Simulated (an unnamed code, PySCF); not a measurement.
For zinc-blende AlP, PBE-D3(BJ) (unnamed code, PAW) gives:

```
Item                       Value
------------------  ------------
lattice constant a       5.452 Å
bulk modulus B0         88.6 GPa
cohesive energy     4.39 eV/atom
```

Problem. What does MP2 (PySCF, GTH pseudopotentials with a non-relativistic all-electron correction, Gaussian basis, extrapolated in k-mesh and basis) give for the same quantities?

Solution. 
- lattice constant a: 5.441 Å (the same within the MP2 value's uncertainty of at least 0.02 Å)
- bulk modulus: 97.0 GPa (rises by 9.5 %)
- cohesive energy: 4.67 eV/atom (rises by 0.28 eV/atom)

The MP2 values are uncertain by at least 3 % in the bulk modulus and 0.04 eV/atom in the cohesive energy.

For comparison: lattice constant a 5.451 Å (measured, static lattice: zero-point anharmonic expansion removed; as tabulated in Mejia-Rodriguez and Trickey (2018), arXiv:1807.09216); cohesive energy 4.32 eV/atom (measured, static lattice: zero-point vibration energy added, our sources range from 4.20 to 4.32; as tabulated in Mejia-Rodriguez and Trickey (2018), arXiv:1807.09216).

Changes are worked out from the printed values.

Unless a cell is named, each level is at its own relaxed cell (PBE-D3(BJ) 20.26, MP2 20.14 Å³/atom).

The unnamed code's density-functional and Hartree–Fock values are scalar-relativistic unless marked +SOC, with PAW data made under PBE.
